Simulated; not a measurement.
**Computed properties of LaAlO$_{3}$**

LaAlO3:
```cif
data_AlLaO3
_chemical_formula_sum 'La1 Al1 O3'
_space_group_name_H-M_alt 'P 1'
_space_group_IT_number 1
_cell_length_a 3.77586
_cell_length_b 3.77586
_cell_length_c 3.77586
_cell_angle_alpha 90.000
_cell_angle_beta 90.000
_cell_angle_gamma 90.000
loop_
_space_group_symop_operation_xyz
  'x, y, z'
loop_
_atom_site_label
_atom_site_type_symbol
_atom_site_fract_x
_atom_site_fract_y
_atom_site_fract_z
_atom_site_occupancy
La1 La 0.50000 0.50000 0.50000 1
Al1 Al 0.00000 0.00000 0.00000 1
O1 O 0.00000 0.50000 0.00000 1
O2 O 0.50000 0.00000 0.00000 1
O3 O 0.00000 0.00000 0.50000 1
```

Space group Pm-3m (No. 221), cubic perovskite; conventional cell a = 3.776 Å, b = 3.776 Å, c = 3.776 Å, α = 90.00°, β = 90.00°, γ = 90.00°.

Method: DFT-HSE06 with PAW potentials. Structure relaxed to zero pressure with the same functional. Other levels are named where they apply.

### Cell and energy

Volume per atom: 10.77 Å³
Density: 6.60 g/cm³

### Electronic structure

Band gap: 4.88 eV (indirect)
Valence-band maximum: at R
Conduction-band minimum: at Γ
Smallest direct gap on the standard path: 5.03 eV
Gap with spin–orbit coupling: 4.87 eV (at the special points and the edges found without it)

### Mechanics

- Bulk modulus (Birch–Murnaghan fit) = 2130 kbar
- Pressure derivative B′ = 4.2

### Charges

* **Bader charges**: La +2.21, Al +2.59, O -1.60 e

Measured values beside these (the calculation is for a static lattice, so differences also hold thermal and zero-point effects unless the basis says static lattice):

```tsv
quantity	measured	HSE06	basis and source
a (Å)	3.810	3.776	high temperature; as given in Fedwa El-Mellouhi, Edward N. Brothers, Melissa J. Lucero et al., Physical Review B (2013), arXiv:1211.6371
```

This is a known high-temperature phase of the composition, computed here at zero pressure and temperature. The cell was relaxed with HSE06 under the symmetry of its start; its stability against distortions is not shown here. The hybrid was solved on a coarse mesh, the path and, where they were found, the r²SCAN edge points; its band edges are the extreme levels among these. Spin–orbit coupling is left out wherever it is not named.

Potentials: the earlier of the program's two PAW sets. The files were generated under PBE; for other functionals the program regenerates the frozen cores, and for LDA and PBEsol the local potential too.
